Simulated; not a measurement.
A calculation on zinc-blende ZnS returned lattice constant a 5.542 Å, bulk modulus 60.4 GPa, cohesive energy 2.42 eV/atom.

For reference: lattice constant a 5.41 Å (measured, room temperature, not corrected to a static lattice; as tabulated in Albrecht et al. (1997), arXiv:cond-mat/9706128); bulk modulus 77.1 GPa (measured, temperature not stated, no zero-point or thermal correction, our sources range from 74.5 to 77.1; as tabulated in Toher et al. (2017), arXiv:1611.05714); cohesive energy 3.21 eV/atom (measured, zero-point energy (9/8 kB θD) added and atomic spin-orbit splittings removed, spin-orbit-averaged atoms; as tabulated in Albrecht et al. (1997), arXiv:cond-mat/9706128).

Which level of theory produced these numbers?
A) B3LYP (VWN-RPA form)
B) r²SCAN-D4
C) BLYP
D) PBEsol

C, BLYP

The others give: r²SCAN-D4 5.369 Å, 80.8 GPa, 3.31 eV/atom; B3LYP (VWN-RPA form) 5.495 Å, 68.3 GPa, 2.59 eV/atom; PBEsol 5.356 Å, 78.9 GPa, 3.30 eV/atom.

Unless a cell is named, each level is at its own relaxed cell (B3LYP (VWN-RPA form) 20.74, BLYP 21.27, PBEsol 19.21, r²SCAN-D4 19.35 Å³/atom).

The program's density-functional and Hartree–Fock values are scalar-relativistic unless marked +SOC, with PAW data made under PBE.
